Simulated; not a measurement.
# N2 (singlet): correlated methods under varied settings at distance N1–N2 = 1.201 Å

What do other methods and options give for N2 (singlet) at this geometry, and how long do they take?

Program: an electronic-structure code, Gaussian basis. Level of theory: the settings change from run to run. These are calculated values, not measurements.

23 further runs of the same task are left out: 15 that didn't finish, 8 set aside as unsound or not needed.

### Step 1. What is computed

The geometry derives from a PBE0/def2-TZVP stationary point (not a proven minimum). One bond is set to the value named and the two fragments are kept rigid.

2 atoms, charge 0, spin multiplicity 1.

Atoms are counted from 1 here; the program's logs count them from 0.

Bond lengths: N1–N2 1.201 Å.

As a file:

```xyz
2
charge 0, multiplicity 1
N     0.0000    0.0000    0.0000
N     0.0000    0.0000    1.2010
```

### Step 2. MRCISD+Q(relaxed)(2,3)/6-31G

in.yaml reads:

```yaml
crystal:
  periodic: [false, false, false]
  atoms:
    - {symbol: N, position_ang: [0.000000, 0.000000, 0.000000]}
    - {symbol: N, position_ang: [0.000000, 0.000000, 1.201000]}
basis:
  gaussian: {orbitals: 6-31G}
correlation: {method: fic_mrcisd_q_relaxed, electrons: valence, active_space: {window: {electrons: 2, orbitals: 3}}}
```

The run is started by

```console
$ dft run in.yaml --threads 1 --pin off --events-out ev --progress --plain --max-ram 2393MiB
```

The program printed, shortened:

```text
Functional definition: HF
  name "HF"
  cite "Fock, Z. Phys. 61, 126 (1930) doi:10.1007/BF01340294"
  parent pbe
[...]
269 factors; integrals over basis functions are off by at most 5.2e-5 eV
[...]
mean field -2961.55829915 eV, -108.8352600773 hartree, gradient 3.1e-6 eV, S^2 0.000000; 0 other end points of the search recorded, 0 dependent functions left out; unrestricted orbitals would lower it
reference -2961.55829915 eV, -108.8352600773 hartree; 7, 7 occupied and 11, 11 virtual orbitals, 269 factors
state -2962.80333605 eV, -108.8810143395 hartree
contracted CI cycle   1: correlation 0.00000000 eV, 0.0000000000 hartree, residual 1.99e1 eV
contracted CI cycle   2: correlation -4.86774436 eV, -0.1788863058 hartree, residual 4.69e0 eV
contracted CI cycle   3: correlation -5.23643562 eV, -0.1924354598 hartree, residual 2.09e0 eV
contracted CI cycle   4: correlation -5.30669199 eV, -0.1950173335 hartree, residual 6.91e-1 eV
contracted CI cycle   5: correlation -5.31467467 eV, -0.1953106918 hartree, residual 1.99e-1 eV
contracted CI cycle   6: correlation -5.31538608 eV, -0.1953368355 hartree, residual 5.44e-2 eV
contracted CI cycle   7: correlation -5.31544277 eV, -0.1953389189 hartree, residual 1.75e-2 eV
contracted CI cycle   8: correlation -5.31544855 eV, -0.1953391314 hartree, residual 5.49e-3 eV
contracted CI cycle   9: correlation -5.31544918 eV, -0.1953391546 hartree, residual 2.40e-3 eV
contracted CI cycle  10: correlation -5.31544929 eV, -0.1953391585 hartree, residual 1.12e-3 eV
state -2962.80333605 eV, -108.8810143395 hartree; corrected -2968.59370022 eV, -109.0938062982 hartree
Total energy: -2968.59370022 eV, -109.0938062982 hartree
```

Run time: 0.66 s. Hardware: 1 thread of Arm Neoverse V1, shared host.

From the report: 5 determinants; active occupations 1.89, 0.11, 0.00.

### Step 3. CASSCF(4,3)/6-31G

in.yaml reads:

```yaml
crystal:
  periodic: [false, false, false]
  atoms:
    - {symbol: N, position_ang: [0.000000, 0.000000, 0.000000]}
    - {symbol: N, position_ang: [0.000000, 0.000000, 1.201000]}
basis:
  gaussian: {orbitals: 6-31G}
correlation: {active_space: {window: {electrons: 4, orbitals: 3}, states: [{multiplicity: 1, weights: [1, 1]}, {multiplicity: 3, weights: [1]}], root: 0}}
scf: {lower_state_search: off}
output: {forces: true}
```

Same command.

The program printed, shortened:

```text
Functional definition: HF
  name "HF"
  cite "Fock, Z. Phys. 61, 126 (1930) doi:10.1007/BF01340294"
  parent pbe
[...]
406 factors; integrals over basis functions are off by at most 2.0e-8 eV
[...]
mean field -2961.55831372 eV, -108.8352606129 hartree, gradient 3.2e-6 eV, S^2 0.000000; 0 other end points of the search recorded, 0 dependent functions left out
reference -2961.55831372 eV, -108.8352606129 hartree; 7, 7 occupied and 11, 11 virtual orbitals, 406 factors
state -2962.70045689 eV, -108.8772336002 hartree
state -2955.16952741 eV, -108.6004770464 hartree
state -2957.18932848 eV, -108.6747033666 hartree
[...]
Total energy: -2962.70045689 eV, -108.8772336002 hartree
Atom 0 at     0.000000     0.000000     0.000000 Å, force    -0.000000    -0.000000    11.257833 eV/Å
Atom 1 at     0.000000     0.000000     1.201000 Å, force     0.000000     0.000000   -11.257833 eV/Å
Dipole moment:    -0.000000    -0.000000     0.000000 e Å
Checks for a lower state left out: stability, starts, cluster_reference, orbital_swaps, neighbouring_geometries, increment
```

Wall time 0.18 s (1 thread of Arm Neoverse V1, shared host).

From the report: 9 determinants; active occupations (of the averaged states) 1.67, 1.63, 0.70.

### Step 4. BCCD(T) on UHF/6-31G

in.yaml reads:

```yaml
crystal:
  periodic: [false, false, false]
  atoms:
    - {symbol: N, position_ang: [0.000000, 0.000000, 0.000000]}
    - {symbol: N, position_ang: [0.000000, 0.000000, 1.201000]}
basis:
  gaussian: {orbitals: 6-31G}
magnetization: {spin_polarized: true, initial_magnetization: 0}
correlation: {method: bccd_t, electrons: outside_noble_gas, diis_vectors: 12}
```

The command is unchanged.

The program printed, shortened:

```text
Functional definition: HF
  name "HF"
  cite "Fock, Z. Phys. 61, 126 (1930) doi:10.1007/BF01340294"
  parent pbe
[...]
269 factors; integrals over basis functions are off by at most 5.2e-5 eV
[...]
mean field -2961.82298742 eV, -108.8449871920 hartree, gradient 7.7e-6 eV, S^2 0.580369; 4 other end points of the search recorded, 0 dependent functions left out
2 core orbitals not correlated: weight in the atoms' cores, before any rotation towards them, 1.000 or more for the frozen orbitals, at most 0.000 for the correlated occupied ones
reference -2961.82298742 eV, -108.8449871920 hartree; 5, 5 occupied and 11, 11 virtual orbitals, 269 factors
second order -5.29193198 eV of doubles, -0.00000000 eV of singles
cycle   1  -5.37388473 eV  change   -8.2e-2 eV  update   1.4e-1
[...]
cycle  12  -6.49799231 eV  change    3.1e-6 eV  update   4.3e-6
perturbative correction -0.31514669 eV, -0.0115814274 hartree
WARN: the results are in doubt because among natural orbitals full CI differs from the method by -0.107 eV
Total energy: -2968.63612642 eV, -109.0953654323 hartree
In doubt: among natural orbitals full CI differs from the method by -0.107 eV
```

Run time: 0.6 s. Hardware: 1 thread of Arm Neoverse V1, shared host.

From the report: ⟨S²⟩ of the determinant 0.580 (pure singlet: 0.00); correlation -6.8131 eV; largest double amplitude 0.14. The determinant is far from a pure spin state, so its energy mixes those of several spin states (harmless only where they are near-degenerate, as at dissociation). Mind the lines of doubt at the end of the log.

### Step 5. NEVPT4(SD)(6,3)/6-31G

in.yaml reads:

```yaml
crystal:
  periodic: [false, false, false]
  atoms:
    - {symbol: N, position_ang: [0.000000, 0.000000, 0.000000]}
    - {symbol: N, position_ang: [0.000000, 0.000000, 1.201000]}
basis:
  gaussian: {orbitals: 6-31G}
correlation: {method: fic_nevpt4_sd, electrons: outside_noble_gas, active_space: {window: {electrons: 6, orbitals: 3}}}
scf: {lower_state_search: off}
```

Same command.

The program printed, shortened:

```text
Functional definition: HF
  name "HF"
  cite "Fock, Z. Phys. 61, 126 (1930) doi:10.1007/BF01340294"
  parent pbe
[...]
269 factors; integrals over basis functions are off by at most 5.2e-5 eV
[...]
mean field -2961.55829915 eV, -108.8352600773 hartree, gradient 3.1e-6 eV, S^2 0.000000; 0 other end points of the search recorded, 0 dependent functions left out
reference -2961.55829915 eV, -108.8352600773 hartree; 7, 7 occupied and 11, 11 virtual orbitals, 269 factors
state -2961.55829915 eV, -108.8352600773 hartree
state -2961.55829915 eV, -108.8352600773 hartree; corrected -2968.26697666 eV, -109.0817994288 hartree
WARN: 3 active orbitals are nearly empty or full. The corrections depend on them more than the energy does, and are more stable in an active space without them
Total energy: -2968.26697666 eV, -109.0817994288 hartree
Checks for a lower state left out: stability, starts, cluster_reference, orbital_swaps, neighbouring_geometries, increment
```

Wall time 0.21 s (1 thread of Arm Neoverse V1, shared host).

From the report: 1 determinant; active occupations 2.00, 2.00, 2.00. The report marks this result as in doubt.

### Step 6. CISD/def2-SVPD

in.yaml reads:

```yaml
crystal:
  periodic: [false, false, false]
  atoms:
    - {symbol: N, position_ang: [0.000000, 0.000000, 0.000000]}
    - {symbol: N, position_ang: [0.000000, 0.000000, 1.201000]}
basis:
  gaussian: {orbitals: def2-SVPD, point_charges: [{charge: -0.50, position_ang: [4.284, -0.656, 0.755]}]}
correlation: {active_space: {ras: {orbitals: [5, 0, 33], electrons: 10, max_holes: 2, max_particles: 2}, fixed_orbitals: true}}
output: {forces: true}
```

The command is unchanged.

The program printed:

```text
Functional definition: HF
  name "HF"
  cite "Fock, Z. Phys. 61, 126 (1930) doi:10.1007/BF01340294"
  parent pbe
  exchange = exact_x
  correlation = 0
390 factors; integrals over basis functions are off by at most 1.5e-3 eV
mean field evaluation 1: about -2960.6520 eV, gradient 1.0e1 eV
mean field evaluation 2: about -2960.6606 eV, gradient 1.0e1 eV
mean field evaluation 4: about -2960.9721 eV, gradient 7.4e-1 eV
mean field evaluation 8: about -2960.9740 eV, gradient 1.0e-2 eV
mean field -2960.97403158 eV, -108.8137886405 hartree, gradient 1.0e-6 eV, S^2 0.000000; 0 other end points of the search recorded, 0 dependent functions left out
reference -2960.97403158 eV, -108.8137886405 hartree; 7, 7 occupied and 33, 33 virtual orbitals, 390 factors
state -2969.59769361 eV, -109.1307023747 hartree
the calculation of the forces begins
Total energy: -2969.59769361 eV, -109.1307023747 hartree
Atom 0 at     0.000000     0.000000     0.000000 Å, force     0.008052    -0.001233    11.835119 eV/Å
Atom 1 at     0.000000     0.000000     1.201000 Å, force     0.005785    -0.000886   -11.834303 eV/Å
Dipole moment:     0.036379    -0.005571     0.002151 e Å
```

It took 1.1 s on 1 thread of Arm Neoverse V1, shared host.

From the report: 38,116 determinants.

### Step 7. CASCI(10,7)/6-31G

in.yaml reads:

```yaml
crystal:
  periodic: [false, false, false]
  atoms:
    - {symbol: N, position_ang: [0.000000, 0.000000, 0.000000]}
    - {symbol: N, position_ang: [0.000000, 0.000000, 1.201000]}
basis:
  gaussian: {orbitals: 6-31G, fitting: {mean_field: def2-universal-jkfit}}
correlation: {active_space: {window: {electrons: 10, orbitals: 7}, fixed_orbitals: true}}
accuracy: high
scf: {lower_state_search: off}
```

The command is unchanged.

The program printed:

```text
Functional definition: HF
  name "HF"
  cite "Fock, Z. Phys. 61, 126 (1930) doi:10.1007/BF01340294"
  parent pbe
  exchange = exact_x
  correlation = 0
these checks for a lower state are left out or cut short: stability, starts, cluster_reference, orbital_swaps, neighbouring_geometries, increment
154 factors; integrals over basis functions are off by at most 3.7e-3 eV
mean field evaluation 1: about -2961.3418 eV, gradient 8.4e0 eV
mean field evaluation 2: about -2961.5416 eV, gradient 2.1e0 eV
mean field evaluation 4: about -2961.5571 eV, gradient 5.0e-2 eV
mean field -2961.55709378 eV, -108.8352157809 hartree, gradient 4.1e-9 eV, S^2 0.000000; 0 other end points of the search recorded, 0 dependent functions left out
reference -2961.55709378 eV, -108.8352157809 hartree; 7, 7 occupied and 11, 11 virtual orbitals, 154 factors
state -2964.38629396 eV, -108.9391869697 hartree
Total energy: -2964.38629396 eV, -108.9391869697 hartree
Checks for a lower state left out: stability, starts, cluster_reference, orbital_swaps, neighbouring_geometries, increment
```

Run time: 0.06 s. Hardware: 1 thread of Arm Neoverse V1, shared host.

From the report: 61 determinants; active occupations 2.00, 2.00, 1.99, 1.92, 1.92, 0.09, 0.09.

### Step 8. CCSDT(Q)/B on UHF/6-31G

in.yaml reads:

```yaml
crystal:
  periodic: [false, false, false]
  atoms:
    - {symbol: N, position_ang: [0.000000, 0.000000, 0.000000]}
    - {symbol: N, position_ang: [0.000000, 0.000000, 1.201000]}
basis:
  gaussian: {orbitals: 6-31G}
magnetization: {spin_polarized: true, initial_magnetization: 0}
correlation: {method: ccsdt_q_b, electrons: outside_noble_gas}
```

Launched as before.

The program printed, shortened:

```text
Functional definition: HF
  name "HF"
  cite "Fock, Z. Phys. 61, 126 (1930) doi:10.1007/BF01340294"
  parent pbe
[...]
406 factors; integrals over basis functions are off by at most 2.0e-8 eV
[...]
mean field -2961.82300283 eV, -108.8449877583 hartree, gradient 7.9e-6 eV, S^2 0.580370; 4 other end points of the search recorded, 0 dependent functions left out
determinant -2961.82300283 eV, -108.8449877583 hartree, with singles and doubles -2968.39017004 eV, -109.0863267017 hartree
determinant -2961.55831372 eV, -108.8352606129 hartree, with singles and doubles -2968.35382033 eV, -109.0849908747 hartree
determinant -2961.82300283 eV, -108.8449877583 hartree, with singles and doubles -2968.38240625 eV, -109.0860413878 hartree
determinant -2961.55831372 eV, -108.8352606129 hartree, with singles and doubles -2968.35436749 eV, -109.0850109823 hartree
2 core orbitals not correlated: weight in the atoms' cores, before any rotation towards them, 1.000 or more for the frozen orbitals, at most 0.000 for the correlated occupied ones
reference -2961.82300283 eV, -108.8449877583 hartree; 5, 5 occupied and 11, 11 virtual orbitals, 406 factors
second order -5.29194109 eV of doubles, -0.00000000 eV of singles
cycle   1  -5.14116355 eV  change    1.5e-1 eV  update   1.5e-1
[...]
cycle  15  -6.79372078 eV  change    7.3e-7 eV  update   5.4e-7
perturbative correction -0.07494670 eV, -0.0027542403 hartree
Total energy: -2968.69167031 eV, -109.0974066323 hartree
```

Run time: 3.9 s. Hardware: 1 thread of Arm Neoverse V1, shared host.

From the report: ⟨S²⟩ of the determinant 0.580 (pure singlet: 0.00); correlation -6.8687 eV; T1 0.100; largest double amplitude 0.16. The determinant is far from a pure spin state, so its energy mixes those of several spin states (harmless only where they are near-degenerate, as at dissociation).

### Step 9. CCSDT(Q) on RHF/6-31G

in.yaml reads:

```yaml
crystal:
  periodic: [false, false, false]
  atoms:
    - {symbol: N, position_ang: [0.000000, 0.000000, 0.000000]}
    - {symbol: N, position_ang: [0.000000, 0.000000, 1.201000]}
basis:
  gaussian: {orbitals: 6-31G}
magnetization: {spin_polarized: false}
correlation: {method: ccsdt_q, electrons: outside_noble_gas, diis_vectors: 1}
```

Same command.

The program printed, shortened:

```text
Functional definition: HF
  name "HF"
  cite "Fock, Z. Phys. 61, 126 (1930) doi:10.1007/BF01340294"
  parent pbe
[...]
406 factors; integrals over basis functions are off by at most 2.0e-8 eV
[...]
mean field -2961.55831372 eV, -108.8352606129 hartree, gradient 3.1e-6 eV, S^2 0.000000; 0 other end points of the search recorded, 0 dependent functions left out; unrestricted orbitals would lower it
2 core orbitals not correlated: weight in the atoms' cores, before any rotation towards them, 1.000 or more for the frozen orbitals, at most 0.000 for the correlated occupied ones
reference -2961.55831372 eV, -108.8352606129 hartree; 5, 5 occupied and 11, 11 virtual orbitals, 406 factors
second order -7.41244886 eV of doubles, -0.00000000 eV of singles
cycle   1  -6.22542348 eV  change     1.2e0 eV  update   1.2e-1
[...]
cycle  17  -7.06631771 eV  change    8.4e-7 eV  update   8.2e-8
perturbative correction -0.08583225 eV, -0.0031542769 hartree
Total energy: -2968.71046368 eV, -109.0980972759 hartree
```

It took 0.72 s on 1 thread of Arm Neoverse V1, shared host.

From the report: correlation -7.1521 eV; T1 0.013; largest double amplitude 0.14.

### Step 10. CCSDT/aug-cc-pVDZ

in.yaml reads:

```yaml
crystal:
  periodic: [false, false, false]
  atoms:
    - {symbol: N, position_ang: [0.000000, 0.000000, 0.000000]}
    - {symbol: N, position_ang: [0.000000, 0.000000, 1.201000]}
basis:
  gaussian: {orbitals: aug-cc-pVDZ}
magnetization: {spin_polarized: false}
hamiltonian: {xc: {name: B3LYP}}
correlation: {method: ccsdt, electrons: outside_noble_gas}
scf: {lower_state_search: full}
output: {forces: true}
```

The command is unchanged.

The program printed, shortened:

```text
Functional definition: B3LYP
  name "B3LYP"
  cite "Stephens, Devlin, Chabalowski & Frisch, J. Phys. Chem. 98, 11623 (1994) doi:10.1021/j100096a001"
  cite "Becke, Phys. Rev. A 38, 3098 (1988) doi:10.1103/PhysRevA.38.3098"
  cite "Lee, Yang & Parr, Phys. Rev. B 37, 785 (1988) doi:10.1103/PhysRevB.37.785"
  cite "Vosko, Wilk & Nusair, Can. J. Phys. 58, 1200 (1980) doi:10.1139/p80-159"
[...]
760 factors; integrals over basis functions are off by at most 8.2e-8 eV
[...]
mean field -2980.23912185 eV, -109.5217676493 hartree, gradient 3.9e-7 eV, S^2 0.000000; 0 other end points of the search recorded, 0 dependent functions left out
2 core orbitals not correlated: weight in the atoms' cores, before any rotation towards them, 1.000 or more for the frozen orbitals, at most 0.000 for the correlated occupied ones
reference -2963.56947868 eV, -108.9091695621 hartree; 5, 5 occupied and 39, 39 virtual orbitals, 760 factors
second order -10.05426301 eV of doubles, -0.26192646 eV of singles
cycle   1  -8.91180950 eV  change     1.4e0 eV  update   1.4e-1
[...]
cycle  14  -10.09748591 eV  change   -2.9e-7 eV  update   2.4e-7
WARN: the results are in doubt because among natural orbitals full CI differs from the method by -0.090 eV
[...]
Total energy: -2973.66696459 eV, -109.2802453249 hartree
Atom 0 at     0.000000     0.000000     0.000000 Å, force    -0.000000    -0.000000     8.411364 eV/Å
Atom 1 at     0.000000     0.000000     1.201000 Å, force     0.000000     0.000000    -8.411364 eV/Å
Dipole moment:     0.000000     0.000000    -0.000000 e Å
In doubt: among natural orbitals full CI differs from the method by -0.090 eV
```

It took 26 s on 1 thread of Arm Neoverse V1, shared host; peak memory 0.31 GiB.

From the report: correlation -10.0975 eV; T1 0.008; largest double amplitude 0.10. The orbitals are Kohn-Sham ones, so correlation energy and T1 don't compare with those on Hartree-Fock orbitals. The program marks this result as in doubt; its last lines say why.

### Step 11. The runs in one table

Where basis and cores are those of an earlier FCI/6-31G run (-2968.7050 eV), and the state is the same kind, the miss against it is given. † marks a result that the program doubts.

```tsv
level	correlated	functions	energy (eV)	from FCI (meV)	time
MRCISD+Q(relaxed)(2,3)/6-31G	valence	18	-2968.5937		0.66 s
CASSCF(4,3)/6-31G (lowest root of an average)		18	-2962.7005		0.18 s
BCCD(T) on UHF/6-31G †	outside noble gas	18	-2968.6361	68.8	0.6 s
NEVPT4(SD)(6,3)/6-31G †	outside noble gas	18	-2968.2670	438.0	0.21 s
CISD/def2-SVPD (beside a point charge)	outside noble gas	40	-2969.5977		1.1 s
CASCI(10,7)/6-31G		18	-2964.3863	4318.7	0.06 s
CCSDT(Q)/B on UHF/6-31G	outside noble gas	18	-2968.6917	13.3	3.9 s
CCSDT(Q) on RHF/6-31G	outside noble gas	18	-2968.7105	-5.5	0.72 s
CCSDT/aug-cc-pVDZ (on B3LYP orbitals) †	outside noble gas	46	-2973.6670		26 s
```

### Step 12. Outcome

```
quantity                                          value
    runs                                              9
quickest                      CASCI(10,7)/6-31G, 0.06 s
 slowest  CCSDT/aug-cc-pVDZ (on B3LYP orbitals) †, 26 s
```

Total energies in different bases, with other cores or another treatment of relativity can't be set against each other. CCSDT/aug-cc-pVDZ (on B3LYP orbitals) † took 434 times as long as CASCI(10,7)/6-31G; the jobs differ in more than the method. Among the correlated runs with a miss given, it spans -5 to +438 meV. Hartree-Fock, CASSCF and CASCI lack dynamic correlation by design.
